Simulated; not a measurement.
# Si2+ (quartet): wave-function methods side by side at distance Si1–Si2 = 3.679 Å, cc-pVDZ, part 2 of 2

Gaussian basis; cc-pVDZ, core rule «outside noble gas», up to 10 orbitals frozen.

### 12 CASSCF and MRCISD+Q, 7 electrons in 8 orbitals

in.yaml

```yaml
crystal:
  periodic: [false, false, false]
  atoms:
    - {symbol: Si, position_ang: [0.000000, 0.000000, 0.000000]}
    - {symbol: Si, position_ang: [0.000000, 0.000000, 3.679000]}
basis:
  gaussian: {orbitals: cc-pVDZ}
total_charge: 1
magnetization: {spin_polarized: false, initial_magnetization: 3}
correlation: {method: fic_mrcisd_q, electrons: outside_noble_gas, active_space: {window: {electrons: 7, orbitals: 8}, shells: [{species: Si, l: s, shell: 3}, {species: Si, l: p, shell: 3}]}}
```

Command:

```bash
$ dft run in.yaml --threads 1 --pin off --events-out ev --progress --plain --max-ram 2393MiB
```

What it wrote, cut to the lines that bear on the results:

```text
Functional definition: HF
  name "HF"
  cite "Fock, Z. Phys. 61, 126 (1930) doi:10.1007/BF01340294"
  parent pbe
[...]
652 factors; integrals over basis functions are off by at most 1.1e-7 eV
[...]
mean field -15713.15704863 eV, -577.4478707766 hartree, gradient 4.8e-6 eV, S^2 3.750000; 23 other end points of the search recorded, 0 dependent functions left out
reference -15713.15704863 eV, -577.4478707766 hartree; 15, 12 occupied and 21, 24 virtual orbitals, 652 factors
state -15714.27438464 eV, -577.4889321176 hartree
contracted CI cycle   1: correlation 0.00000000 eV, 0.0000000000 hartree, residual 8.86e0 eV
contracted CI cycle   2: correlation -2.39982994 eV, -0.0881921238 hartree, residual 1.73e0 eV
contracted CI cycle   3: correlation -2.47475375 eV, -0.0909455230 hartree, residual 3.19e-1 eV
contracted CI cycle   4: correlation -2.47720837 eV, -0.0910357284 hartree, residual 6.07e-2 eV
contracted CI cycle   5: correlation -2.47729197 eV, -0.0910388008 hartree, residual 1.28e-2 eV
contracted CI cycle   6: correlation -2.47729575 eV, -0.0910389396 hartree, residual 2.49e-3 eV
contracted CI cycle   7: correlation -2.47729590 eV, -0.0910389452 hartree, residual 5.54e-4 eV
state -15714.27438464 eV, -577.4889321176 hartree; corrected -15716.95588635 eV, -577.5874754880 hartree
Total energy: -15716.95588635 eV, -577.5874754880 hartree
Checks for a lower state left out: starts, orbital_swaps
```

Wall time 3.9 s (1 thread of Arm Neoverse V2, shared host).

From the report: 200 determinants; active occupations 1.96, 1.94, 0.98, 0.78, 0.78, 0.25, 0.25, 0.05.

### 13 CASSCF and NEVPT2, 7 electrons in 8 orbitals

in.yaml

```yaml
crystal:
  periodic: [false, false, false]
  atoms:
    - {symbol: Si, position_ang: [0.000000, 0.000000, 0.000000]}
    - {symbol: Si, position_ang: [0.000000, 0.000000, 3.679000]}
basis:
  gaussian: {orbitals: cc-pVDZ}
total_charge: 1
magnetization: {spin_polarized: false, initial_magnetization: 3}
correlation: {method: sc_nevpt2, electrons: outside_noble_gas, active_space: {window: {electrons: 7, orbitals: 8}, shells: [{species: Si, l: s, shell: 3}, {species: Si, l: p, shell: 3}]}}
```

Same command.

What it wrote, cut to the lines that bear on the results:

```text
Functional definition: HF
  name "HF"
  cite "Fock, Z. Phys. 61, 126 (1930) doi:10.1007/BF01340294"
  parent pbe
[...]
652 factors; integrals over basis functions are off by at most 1.1e-7 eV
[...]
mean field -15713.15704863 eV, -577.4478707766 hartree, gradient 4.8e-6 eV, S^2 3.750000; 23 other end points of the search recorded, 0 dependent functions left out
reference -15713.15704863 eV, -577.4478707766 hartree; 15, 12 occupied and 21, 24 virtual orbitals, 652 factors
state -15714.27438464 eV, -577.4889321176 hartree
state -15714.27438464 eV, -577.4889321176 hartree; corrected -15716.28017357 eV, -577.5626435015 hartree
Total energy: -15716.28017357 eV, -577.5626435015 hartree
Checks for a lower state left out: starts, orbital_swaps
```

Run time: 3.1 s. Hardware: 1 thread of Arm Neoverse V2, shared host.

From the report: 200 determinants; active occupations 1.96, 1.94, 0.98, 0.78, 0.78, 0.25, 0.25, 0.05.

### 14 Full CI

in.yaml

```yaml
crystal:
  periodic: [false, false, false]
  atoms:
    - {symbol: Si, position_ang: [0.000000, 0.000000, 0.000000]}
    - {symbol: Si, position_ang: [0.000000, 0.000000, 3.679000]}
basis:
  gaussian: {orbitals: cc-pVDZ}
total_charge: 1
magnetization: {spin_polarized: false, initial_magnetization: 3}
correlation: {method: fci, electrons: outside_noble_gas}
```

The command is unchanged.

What it wrote, cut to the lines that bear on the results:

```text
Functional definition: HF
  name "HF"
  cite "Fock, Z. Phys. 61, 126 (1930) doi:10.1007/BF01340294"
  parent pbe
[...]
652 factors; integrals over basis functions are off by at most 1.1e-7 eV
[...]
mean field -15713.15704863 eV, -577.4478707766 hartree, gradient 4.8e-6 eV, S^2 3.750000; 23 other end points of the search recorded, 0 dependent functions left out
[...]
determinant -15713.09799672 eV, -577.4457006591 hartree, with singles and doubles -15716.61557239 eV, -577.5749691806 hartree
determinant -15712.03952740 eV, -577.4068026290 hartree, with singles and doubles -15715.64883611 eV, -577.5394422777 hartree
determinant -15712.03181750 eV, -577.4065192953 hartree, with singles and doubles -15715.63626134 eV, -577.5389801635 hartree
determinant -15711.45952788 eV, -577.3854880398 hartree, with singles and doubles -15716.29274594 eV, -577.5631055275 hartree
determinant -15711.40164054 eV, -577.3833607195 hartree, with singles and doubles -15715.06698960 eV, -577.5180598128 hartree
determinant -15713.09799672 eV, -577.4457006591 hartree, with singles and doubles -15716.61496178 eV, -577.5749467410 hartree
determinant -15711.45952788 eV, -577.3854880398 hartree, with singles and doubles -15716.26784013 eV, -577.5621902559 hartree
10 core orbitals not correlated: weight in the atoms' cores, before any rotation towards them, 1.000 or more for the frozen orbitals, at most 0.000 for the correlated occupied ones
reference -15713.09799672 eV, -577.4457006591 hartree; 5, 2 occupied and 21, 24 virtual orbitals, 652 factors
state -15716.91220980 eV, -577.5858704045 hartree
Total energy: -15716.91220980 eV, -577.5858704045 hartree
```

It took 2.5 min on 1 thread of Arm Neoverse V2, shared host; peak memory 0.59 GiB.

From the report: 2,676,090 determinants, symmetry B1g.

### 15 Natural occupations

Natural occupations of the FCI state about the gap (report; correlated orbitals 1 to 10): 1.915, 1.900, 0.955, 0.754, 0.754, 0.270, 0.270, 0.072, 0.011, 0.009. The count of effectively unpaired electrons, Σ n²(2 − n)², is 3.28; a single determinant of this spin has 3.

### 16 All levels against the top one

The yardstick is full CI for this spin, exact in this basis with these frozen cores. Rows without a time come out of other runs: HF, MP2 and CCSD of CCSD(T), CCSDT of CCSDT(Q), CASSCF and MRCISD of the multireference runs. The times of RCCSD(T), UCCSD(T) include forces.

Differences are taken before rounding.

```csv
method,energy from the lowest RHF (kcal/mol),from FCI (kcal/mol),time
RHF,0.00,+86.60,
UHF,-4.45,+82.14,
RMP2,-58.46,+28.14,
UMP2,-58.41,+28.18,
CISD,-77.27,+9.33,2 s
RCCSD,-81.64,+4.96,
UCCSD,-81.74,+4.86,
RCCSD(T),-83.72,+2.87,6 s
UCCSD(T),-83.69,+2.91,7 s
BCCD(T),-83.70,+2.90,4.5 s
RCCSDT,-85.50,+1.10,
UCCSDT,-85.37,+1.22,
CISDTQ,-85.84,+0.76,46 s
RCCSDT(Q),-86.13,+0.47,9.5 s
UCCSDT(Q),-85.97,+0.63,10 s
CASSCF pair,-8.89,+77.71,
NEVPT2 pair,-60.44,+26.16,12 s
MRCISD pair,-77.77,+8.83,
MRCISD+Q pair,-85.35,+1.24,12 s
CASSCF valence,-25.77,+60.83,
NEVPT2 valence,-72.02,+14.58,3.1 s
MRCISD valence,-82.90,+3.70,
MRCISD+Q valence,-87.60,-1.01,3.9 s
FCI,-86.60,0,2.5 min
```

Among the levels timed on like hardware and quicker than the yardstick, those that no quicker one beats, quickest first: CISD (2 s, +9.33 kcal/mol); MRCISD+Q valence (3.9 s, -1.01 kcal/mol); RCCSDT(Q) (9.5 s, +0.47 kcal/mol).

The program flags RCCSD(T), UCCSD(T), BCCD(T), RCCSDT(Q), UCCSDT(Q) as in doubt (see the logs), so those rows may rest on another solution; read them beside their warnings.

### 17 Outcome

This closing draws on all 2 parts.

| quantity | value |
| --- | --- |
| FCI below the RHF energy | -3.7552 eV |
| RMP2 from FCI | +28.14 kcal/mol |
| UMP2 from FCI | +28.18 kcal/mol |
| RCCSD from FCI | +4.96 kcal/mol |
| RCCSD(T) from FCI | +2.87 kcal/mol |
| UCCSD(T) from FCI | +2.91 kcal/mol |
| RCCSDT(Q) from FCI | +0.47 kcal/mol |
| UCCSDT(Q) from FCI | +0.63 kcal/mol |
| NEVPT2 pair from FCI | +26.16 kcal/mol |
| MRCISD+Q pair from FCI | +1.24 kcal/mol |
| NEVPT2 valence from FCI | +14.58 kcal/mol |
| levels within 1 kcal/mol (43 meV) | CISDTQ, RCCSDT(Q), UCCSDT(Q) |
| T1 diagnostic | 0.031 |
| effectively unpaired electrons | 3.28 |

What this shows: RCCSD(T) misses by +2.87 kcal/mol, 3.3 % of the correlation energy. MRCISD+Q valence falls below full CI: the +Q correction isn't variational, and the cores differ from full CI's. The occupations show some static correlation. Of the multireference levels listed MRCISD+Q valence comes nearest in total energy (-1.01 kcal/mol), which doesn't show that its space is the better one. These misses are within one basis, not against nature; the frozen cores of restricted and unrestricted runs differ, which can shift their rows.

RCCSDT(Q) reaches 0.47 kcal/mol from the reference in 9.5 s, where FCI took 2.5 min; the quickest level in the cost chart, CISD, takes 2 s and misses by 9.33 kcal/mol.
